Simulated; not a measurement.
With LDA in a plane-wave PAW code, Ru in the hcp (Mg type) structure (P6_3/mmc) relaxes to a = 2.675 Å, c = 4.226 Å. Ru has 12 nearest neighbours from 2.62 Å (anticuboctahedral).

Electronic character: metallic (no gap).

Measured, for comparison: V (Å³/atom) 13.45 [static lattice; 0 K; as given in K. Lejaeghere, V. Van Speybroeck, G. Van Oost et al., Critical reviews in solid state and materials sciences (2013), arXiv:1204.2733] against 13.09. The calculation is for a static lattice.

The cell was relaxed with LDA under the symmetry of its start. The run is not spin-polarised. Axis ratios of metals converge slowly with the k-mesh, so a and c are less sure than the volume. Scalar-relativistic: spin–orbit coupling is off unless named, which matters more the heavier the elements.

Potentials: the earlier of the program's two PAW sets. The files were generated under PBE; for other functionals the program regenerates the frozen cores, and for LDA and PBEsol the local potential too.
